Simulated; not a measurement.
According to DFT-PBEsol with PAW potentials, BaTiO3 in the cubic perovskite structure (Pm-3m) relaxes to a = 3.970 Å. Ba has 12 nearest neighbours from 2.81 Å (cuboctahedral); Ti has 6 nearest neighbours from 1.98 Å (octahedral). Against the elements it lies at -3.18 eV/atom, with no fitted shifts.

It is gapped at this level: 1.82 eV (indirect). The valence maximum lies at R and the conduction minimum at Γ. The screened hybrid HSE06 puts the gap at 3.26 eV. Gap from PBEsol with spin–orbit coupling: 1.80 eV.

The bulk modulus is 180 GPa. The relaxed-ion elastic constants in GPa are C11 = 319, C12 = 111, C44 = 126. The elastic constants imply a Debye temperature near 617 K. Perturbation theory gives ε∞ = 6.73. Born charges are Ba +2.78, Ti +7.34, O -3.37 e.

Measured, for comparison: gap (eV) 3.20 [temperature not stated; as given in Yu-ichiro Matsushita, Kazuma Nakamura, Atsushi Oshiyama, Physical Review B (2011), arXiv:1104.2769] against 1.82 (1.80 with spin–orbit coupling); HSE06 3.26; a (Å) 4.001 [high temperature; as given in Yubo Zhang, Jianwei Sun, John P. Perdew et al., Physical review. B. (2017), arXiv:1702.04817] against 3.970; B₀ (GPa) 162 [temperature not stated; as given in Yu-ichiro Matsushita, Kazuma Nakamura, Atsushi Oshiyama, Physical Review B (2011), arXiv:1104.2769] against 180. The calculation is for a static lattice.

This is a known high-temperature phase of the composition, computed here at zero pressure and temperature. Symmetry was held in the PBEsol relaxation; its stability against distortions is not shown here. No spin polarisation was allowed. The references are the lowest solids computed at this level, not always the standard phases (solids in place of the gases). Spin–orbit coupling is left out wherever it is not named.

Potentials: the later of the program's two PAW sets.
